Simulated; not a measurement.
# Si2N+ (triplet): correlated methods under varied settings, part 2 of 2

Gaussian basis; the settings change from run to run.

**9. BCCD/6-31G**

Input file in.yaml:

```yaml
crystal:
  periodic: [false, false, false]
  atoms:
    - {symbol: Si, position_ang: [0.000000, 0.000000, 1.639800]}
    - {symbol: N, position_ang: [0.000000, 0.000000, -0.021300]}
    - {symbol: Si, position_ang: [0.000000, 0.000000, -1.618500]}
basis:
  gaussian: {orbitals: 6-31G}
total_charge: 1
magnetization: {spin_polarized: false, initial_magnetization: 2}
hamiltonian: {xc: {name: r2SCAN}}
correlation: {method: bccd, electrons: valence, diis_vectors: 4}
```

On the command line:

```
$ dft run in.yaml --threads 1 --pin off --events-out ev --progress --plain --max-ram 2393MiB
```

The program printed:

```text
Functional definition: r2SCAN
  name "r2SCAN"
  cite "Furness, Kaplan, Ning, Perdew & Sun, J. Phys. Chem. Lett. 11, 8208 (2020) doi:10.1021/acs.jpclett.0c02405"
  cite "Furness, Kaplan, Ning, Perdew & Sun, J. Phys. Chem. Lett. 11, 9248 (2020) doi:10.1021/acs.jpclett.0c03077"
  parent r2scan
  parameter k0 = 0.174
  parameter k1 = 0.065
  parameter a1 = 4.9479
  exchange = r2scan_x(k0 = k0, k1 = k1, a1 = a1)
  correlation = r2scan_c
412 factors; integrals over basis functions are off by at most 8.6e-5 eV
mean field evaluation 1: about -17202.5648 eV, gradient 1.0e2 eV
mean field evaluation 2: about -17202.5589 eV, gradient 1.0e2 eV
mean field evaluation 4: about -17218.5307 eV, gradient 5.4e1 eV
mean field evaluation 8: about -17228.9784 eV, gradient 4.7e0 eV
mean field evaluation 16: about -17229.0197 eV, gradient 5.5e-1 eV
mean field evaluation 32: about -17229.0227 eV, gradient 3.3e-3 eV
mean field evaluation 64: about -17227.2868 eV, gradient 1.7e0 eV
mean field evaluation 96: about -17227.3527 eV, gradient 3.0e-1 eV
mean field evaluation 128: about -17227.5177 eV, gradient 1.6e0 eV
mean field evaluation 160: about -17228.9092 eV, gradient 1.7e0 eV
mean field -17229.02269346 eV, -633.1549057337 hartree, gradient 2.5e-6 eV, S^2 2.000000; 11 other end points of the search recorded, 0 dependent functions left out
mean field evaluation 192: about -17192.8649 eV, gradient 1.0e0 eV
mean field evaluation 224: about -17192.7984 eV, gradient 2.0e-1 eV
mean field evaluation 256: about -17187.0286 eV, gradient 6.6e0 eV
11 core orbitals not correlated: weight in the atoms' cores, before any rotation towards them, 1.000 or more for the frozen orbitals, at most 0.000 for the correlated occupied ones
reference -17192.08654208 eV, -631.7975272068 hartree; 7, 5 occupied and 17, 19 virtual orbitals, 412 factors
second order -6.60840696 eV of doubles, -0.43172953 eV of singles
cycle   1  -6.19235794 eV  change   -4.0e-1 eV  update   9.7e-2
cycle   2  -6.54868220 eV  change   -3.6e-1 eV  update   4.4e-2
cycle   3  -6.66637666 eV  change   -1.2e-1 eV  update   2.0e-2
cycle   4  -6.68425048 eV  change   -1.8e-2 eV  update   9.7e-3
cycle   5  -6.69085745 eV  change   -6.6e-3 eV  update   4.9e-3
cycle   6  -6.68860240 eV  change    2.3e-3 eV  update   2.5e-3
cycle   7  -6.68946011 eV  change   -8.6e-4 eV  update   1.2e-3
cycle   8  -6.68942919 eV  change    3.1e-5 eV  update   9.3e-4
cycle   9  -6.68969303 eV  change   -2.6e-4 eV  update   8.2e-4
cycle  10  -6.68965155 eV  change    4.1e-5 eV  update   7.5e-4
cycle  11  -6.68963011 eV  change    2.1e-5 eV  update   6.9e-4
cycle  12  -6.68976564 eV  change   -1.4e-4 eV  update   6.1e-4
cycle  13  -6.69000002 eV  change   -2.3e-4 eV  update   4.8e-4
cycle  14  -6.69010847 eV  change   -1.1e-4 eV  update   3.4e-4
cycle  15  -6.68982140 eV  change    2.9e-4 eV  update   2.0e-4
cycle  16  -6.68976240 eV  change    5.9e-5 eV  update   1.1e-4
cycle  17  -6.68965218 eV  change    1.1e-4 eV  update   5.6e-5
cycle  18  -6.68965955 eV  change   -7.4e-6 eV  update   3.4e-5
cycle  19  -6.68963282 eV  change    2.7e-5 eV  update   2.2e-5
cycle  20  -6.68963072 eV  change    2.1e-6 eV  update   1.4e-5
cycle  21  -6.68962687 eV  change    3.9e-6 eV  update   9.6e-6
cycle  22  -6.68962831 eV  change   -1.4e-6 eV  update   5.6e-6
cycle  23  -6.68962965 eV  change   -1.3e-6 eV  update   3.3e-6
WARN: the results are in doubt because among natural orbitals full CI differs from the method by -0.219 eV
Total energy: -17198.77617173 eV, -632.0433665620 hartree
In doubt: among natural orbitals full CI differs from the method by -0.219 eV
```

Run time: 12 s. Hardware: 1 thread of Intel Xeon 6975P-C, shared host.

From the report: correlation -6.6896 eV; largest double amplitude 0.22. The program marks this result as in doubt; its last lines say why.

**10. CASSCF(2,3)/cc-pVDZ**

Input file in.yaml:

```yaml
crystal:
  periodic: [false, false, false]
  atoms:
    - {symbol: Si, position_ang: [0.000000, 0.000000, 1.639800]}
    - {symbol: N, position_ang: [0.000000, 0.000000, -0.021300]}
    - {symbol: Si, position_ang: [0.000000, 0.000000, -1.618500]}
basis:
  gaussian: {orbitals: cc-pVDZ, point_charges: [{charge: -1.00, position_ang: [2.875, -0.259, 0.135]}]}
total_charge: 1
magnetization: {spin_polarized: false, initial_magnetization: 2}
correlation: {active_space: {window: {electrons: 2, orbitals: 3}}}
scf: {lower_state_search: light}
```

Same command.

The program printed:

```text
Functional definition: HF
  name "HF"
  cite "Fock, Z. Phys. 61, 126 (1930) doi:10.1007/BF01340294"
  parent pbe
  exchange = exact_x
  correlation = 0
506 factors; integrals over basis functions are off by at most 6.9e-4 eV
mean field evaluation 1: about -17190.3626 eV, gradient 6.0e1 eV
mean field evaluation 2: about -17190.3683 eV, gradient 6.0e1 eV
mean field evaluation 4: about -17199.2561 eV, gradient 6.0e0 eV
mean field evaluation 8: about -17199.4063 eV, gradient 7.0e-1 eV
mean field evaluation 16: about -17200.6120 eV, gradient 5.5e-5 eV
mean field evaluation 32: about -17199.7509 eV, gradient 2.3e0 eV
mean field evaluation 64: about -17200.3037 eV, gradient 2.6e-6 eV
mean field evaluation 96: about -17200.2072 eV, gradient 7.7e-3 eV
mean field evaluation 128: about -17193.2678 eV, gradient 6.9e0 eV
mean field evaluation 160: about -17185.9226 eV, gradient 6.8e1 eV
mean field evaluation 192: about -17199.3834 eV, gradient 8.3e-6 eV
mean field -17200.61200352 eV, -632.1108321359 hartree, gradient 1.7e-6 eV, S^2 2.000000; 14 other end points of the search recorded, 0 dependent functions left out
reference -17200.61200352 eV, -632.1108321359 hartree; 18, 16 occupied and 32, 34 virtual orbitals, 506 factors
state -17200.61200352 eV, -632.1108321359 hartree
Total energy: -17200.61200352 eV, -632.1108321359 hartree
```

It took 5.5 s on 1 thread of Intel Xeon 6975P-C, shared host.

From the report: 9 determinants; active occupations 1.00, 1.00, 0.00. With so small a space the active step adds no correlation: the energy is the mean field's.

**11. All runs side by side**

 † marks a result that the program doubts.

```tsv
level	correlated	functions	energy (eV)	time
HF/cc-pVDZ		50	-17196.2685	1.7 s
MP2 on ROHF/STO-3G	outside noble gas	23	-17000.6459	3.3 s
CASSCF(8,5)/6-31G		35	-17193.4806	3.9 s
BCCD on UHF/6-31G*	valence	53	-17203.3581	4 s
MRCISD+Q(12,7)/STO-3G †	outside noble gas	23	-17002.2887	3.5 s
CASCI(4,5)/6-31G		35	-17193.6619	1.6 s
CISD/6-31G*	outside noble gas	53	-17202.5602	7 s
BCCD/6-31G (on r2SCAN orbitals) †	valence	35	-17198.7762	12 s
CASSCF(2,3)/cc-pVDZ (beside a point charge)		50	-17200.6120	5.5 s
```

**12. Summary of results**

This closing draws on all 2 parts.

```
quantity                                    value
    runs                                        9
quickest                  CASCI(4,5)/6-31G, 1.6 s
 slowest  BCCD/6-31G (on r2SCAN orbitals) †, 12 s
```

Total energies in different bases, with other cores or another treatment of relativity can't be set against each other. BCCD/6-31G (on r2SCAN orbitals) † took 7 times as long as CASCI(4,5)/6-31G; the jobs differ in more than the method.
